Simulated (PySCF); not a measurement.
PySCF input (TPSSh/def2-TZVPD):

```python
from pyscf import gto, scf, dft

mol = gto.M(
    atom='''
    C    -0.00558322    1.06374512   -0.38603103
    C     0.00619137   -1.03716485   -0.05773859
    C    -1.06341923    0.06866804    0.11781767
    C     1.06212711    0.08115274    0.12147835
    H    -0.01226405    2.06753296    0.06973792
    H     0.01023035   -1.42530440   -1.07919593
    H     0.00987292   -1.87345395    0.65675121
    H    -1.32708106    0.11676990    1.20906634
    H    -2.01630986   -0.04998724   -0.42504701
    H     1.32144553    0.13232640    1.21362771
    H     2.01820998   -0.02628991   -0.41809864
    ''',
    basis='def2-tzvpd',
    charge=-1,
    spin=0,
    verbose=4,
)

mf = dft.RKS(mol, xc='tpssh').density_fit(auxbasis='def2-universal-jkfit')
mf.grids.level = 3
mf.conv_tol = 1e-9
mf.max_cycle = 100
mf.max_memory = 1500
mf.kernel()
if not mf.converged:
    mf = mf.newton()
    mf.kernel(mf.make_rdm1())
mf.analyze()
```

Output:

```
PySCF version 2.14.0

[INPUT] verbose = 4
[INPUT] num. atoms = 11
[INPUT] num. electrons = 32
[INPUT] charge = -1
[INPUT] spin (= nelec alpha-beta = 2S) = 0
[INPUT] symmetry False subgroup None
[INPUT] Mole.unit = angstrom
[INPUT] Symbol           X                Y                Z      unit          X                Y                Z       unit  Magmom
[INPUT]  1 C     -0.005583220000   1.063745120000  -0.386031030000 AA   -0.010550756693   2.010186943143  -0.729492922284 Bohr   0.0
[INPUT]  2 C      0.006191370000  -1.037164850000  -0.057738590000 AA    0.011699993636  -1.959957512526  -0.109110121919 Bohr   0.0
[INPUT]  3 C     -1.063419230000   0.068668040000   0.117817670000 AA   -2.009571100296   0.129763789111   0.222643128934 Bohr   0.0
[INPUT]  4 C      1.062127110000   0.081152740000   0.121478350000 AA    2.007129347376   0.153356452858   0.229560811564 Bohr   0.0
[INPUT]  5 H     -0.012264050000   2.067532960000   0.069737920000 AA   -0.023175695678   3.907071047911   0.131785569297 Bohr   0.0
[INPUT]  6 H      0.010230350000  -1.425304400000  -1.079195930000 AA    0.019332559658  -2.693434960138  -2.039384742445 Bohr   0.0
[INPUT]  7 H      0.009872920000  -1.873453950000   0.656751210000 AA    0.018657114850  -3.540314872485   1.241079918877 Bohr   0.0
[INPUT]  8 H     -1.327081060000   0.116769900000   1.209066340000 AA   -2.507819748497   0.220663130593   2.284804249030 Bohr   0.0
[INPUT]  9 H     -2.016309860000  -0.049987240000  -0.425047010000 AA   -3.810273417660  -0.094462193323  -0.803222438965 Bohr   0.0
[INPUT] 10 H      1.321445530000   0.132326400000   1.213627710000 AA    2.497170140231   0.250060655050   2.293423989083 Bohr   0.0
[INPUT] 11 H      2.018209980000  -0.026289910000  -0.418098640000 AA    3.813864124064  -0.049680729739  -0.790091922653 Bohr   0.0

nuclear repulsion = 118.952326632792
number of shells = 87
number of NR pGTOs = 285
number of NR cGTOs = 211
basis = def2-tzvpd
ecp = {}

******** <class 'pyscf.df.df_jk.DFRKS'> ********
method = DFRKS
initial guess = minao
damping factor = 0
level_shift factor = 0
DIIS = <class 'pyscf.scf.diis.CDIIS'>
diis_start_cycle = 1
diis_space = 8
diis_damp = 0
SCF conv_tol = 1e-09
SCF conv_tol_grad = None
SCF max_cycles = 100
direct_scf = False
XC library pyscf.dft.libxc version 7.1.2
    S. Lehtola, C. Steigemann, M. J. T. Oliveira, and M. A. L. Marques,  SoftwareX 7, 1–5 (2018)
XC functionals = tpssh
    V. N. Staroverov, G. E. Scuseria, J. Tao, and J. P. Perdew,  J. Chem. Phys. 119, 12129 (2003)
radial grids:
    Treutler-Ahlrichs [JCP 102, 346 (1995); DOI:10.1063/1.469408] (M4) radial grids

becke partition: Becke, JCP 88, 2547 (1988); DOI:10.1063/1.454033
pruning grids: <function nwchem_prune>
grids dens level: 3
symmetrized grids: False
atomic radii adjust function: <function treutler_atomic_radii_adjust>
small_rho_cutoff = 0
Set gradient conv threshold to 3.16228e-05
Initial guess from minao.
tot grids = 125128
******** <class 'pyscf.df.df.DF'> ********
auxbasis = def2-universal-jkfit
[...]
cycle= 11 E= -156.606108334945  delta_E= -9.11e-10  |g|= 8.64e-06  |ddm|= 0.00468
  HOMO = 0.0748896335643501  LUMO = 0.151848469743901  gap/eV = 2.09416
Extra cycle  E= -156.606108334953  delta_E= -8.07e-12  |g|= 7.28e-06  |ddm|= 0.00129
converged SCF energy = -156.606108334953
**** SCF Summaries ****
Total Energy =                        -156.606108334953035
Nuclear Repulsion Energy =             118.952326632792207
One-electron Energy =                 -451.289701091455811
Two-electron Energy =                  175.731266123710583
Two-electron Coulomb Energy =          200.256891301227739
DFT Exchange-Correlation Energy =      -24.525625177517163
HOMO-LUMO gap [eV] =                     2.094156598931705
**** MO energy ****
MO #1   energy= -9.91864851478104  occ= 2
MO #2   energy= -9.9076316509396   occ= 2
MO #3   energy= -9.90762879644872  occ= 2
MO #4   energy= -9.84460871928935  occ= 2
MO #5   energy= -0.603551114378732 occ= 2
MO #6   energy= -0.427317617717752 occ= 2
MO #7   energy= -0.407813671483132 occ= 2
MO #8   energy= -0.303050969847334 occ= 2
MO #9   energy= -0.249802418034265 occ= 2
MO #10  energy= -0.24005737819351  occ= 2
MO #11  energy= -0.157737112395647 occ= 2
MO #12  energy= -0.134468178634468 occ= 2
MO #13  energy= -0.120848555909763 occ= 2
MO #14  energy= -0.0792703960254706 occ= 2
MO #15  energy= -0.0686176054838311 occ= 2
MO #16  energy= 0.0748896335643501 occ= 2
MO #17  energy= 0.151848469743901  occ= 0
MO #18  energy= 0.167840127282962  occ= 0
MO #19  energy= 0.169456595408338  occ= 0
MO #20  energy= 0.184407158996562  occ= 0
MO #21  energy= 0.205048879714653  occ= 0
MO #22  energy= 0.23532986986739   occ= 0
MO #23  energy= 0.237928375483617  occ= 0
MO #24  energy= 0.254952446635149  occ= 0
MO #25  energy= 0.267734045600258  occ= 0
MO #26  energy= 0.28870039350937   occ= 0
MO #27  energy= 0.289842569858338  occ= 0
MO #28  energy= 0.297840955772056  occ= 0
MO #29  energy= 0.302489366668083  occ= 0
MO #30  energy= 0.303899694388055  occ= 0
MO #31  energy= 0.324285955292855  occ= 0
MO #32  energy= 0.328756660898637  occ= 0
MO #33  energy= 0.36245461934946   occ= 0
MO #34  energy= 0.364631523350451  occ= 0
MO #35  energy= 0.368411164723885  occ= 0
MO #36  energy= 0.375836165322179  occ= 0
MO #37  energy= 0.388430486062011  occ= 0
MO #38  energy= 0.392772156068819  occ= 0
MO #39  energy= 0.401291712472031  occ= 0
MO #40  energy= 0.405580876340872  occ= 0
MO #41  energy= 0.408762395917448  occ= 0
MO #42  energy= 0.42546799742589   occ= 0
MO #43  energy= 0.439417963313659  occ= 0
MO #44  energy= 0.45194706844236   occ= 0
MO #45  energy= 0.454518293706586  occ= 0
MO #46  energy= 0.455491214411013  occ= 0
MO #47  energy= 0.457621186943214  occ= 0
MO #48  energy= 0.468646920439706  occ= 0
MO #49  energy= 0.476012003683635  occ= 0
MO #50  energy= 0.478389172400017  occ= 0
MO #51  energy= 0.484656439261306  occ= 0
MO #52  energy= 0.49635171957634   occ= 0
MO #53  energy= 0.526605163786695  occ= 0
MO #54  energy= 0.536003419439349  occ= 0
MO #55  energy= 0.542972491290646  occ= 0
MO #56  energy= 0.547859771347545  occ= 0
MO #57  energy= 0.552542537830828  occ= 0
MO #58  energy= 0.56121205223268   occ= 0
MO #59  energy= 0.56905997032334   occ= 0
MO #60  energy= 0.574002388468244  occ= 0
MO #61  energy= 0.576296421481813  occ= 0
MO #62  energy= 0.585629027762918  occ= 0
MO #63  energy= 0.601842608017098  occ= 0
MO #64  energy= 0.604863488431178  occ= 0
MO #65  energy= 0.623775199390115  occ= 0
MO #66  energy= 0.627541371661623  occ= 0
MO #67  energy= 0.634703418622828  occ= 0
MO #68  energy= 0.63703338416503   occ= 0
MO #69  energy= 0.638677610966276  occ= 0
MO #70  energy= 0.647890321828235  occ= 0
MO #71  energy= 0.659051669576558  occ= 0
MO #72  energy= 0.672933348616617  occ= 0
MO #73  energy= 0.713262697825126  occ= 0
MO #74  energy= 0.745341652611317  occ= 0
MO #75  energy= 0.750487042708679  occ= 0
MO #76  energy= 0.772862783187788  occ= 0
MO #77  energy= 0.774855010322126  occ= 0
MO #78  energy= 0.791001181778927  occ= 0
MO #79  energy= 0.825835150675061  occ= 0
MO #80  energy= 0.836801695927826  occ= 0
MO #81  energy= 0.849672779294632  occ= 0
MO #82  energy= 0.84968986738623   occ= 0
MO #83  energy= 0.850973628264666  occ= 0
MO #84  energy= 0.865749041271619  occ= 0
MO #85  energy= 0.867115957818061  occ= 0
MO #86  energy= 0.879210761628225  occ= 0
MO #87  energy= 0.887198756166759  occ= 0
MO #88  energy= 0.899791718929652  occ= 0
MO #89  energy= 0.916288334911396  occ= 0
MO #90  energy= 0.922587082187441  occ= 0
MO #91  energy= 0.940926141025181  occ= 0
MO #92  energy= 0.947266518216525  occ= 0
MO #93  energy= 0.993254946581628  occ= 0
MO #94  energy= 1.00736148290734   occ= 0
MO #95  energy= 1.05980790310547   occ= 0
MO #96  energy= 1.13419168318343   occ= 0
MO #97  energy= 1.16339878678367   occ= 0
MO #98  energy= 1.20277177853863   occ= 0
MO #99  energy= 1.2480386577134    occ= 0
MO #100 energy= 1.26514220117535   occ= 0
MO #101 energy= 1.26523011027145   occ= 0
MO #102 energy= 1.35732089309701   occ= 0
MO #103 energy= 1.3649041255368    occ= 0
MO #104 energy= 1.40082167963878   occ= 0
MO #105 energy= 1.40843441137818   occ= 0
MO #106 energy= 1.4194902798238    occ= 0
MO #107 energy= 1.42038340374049   occ= 0
```
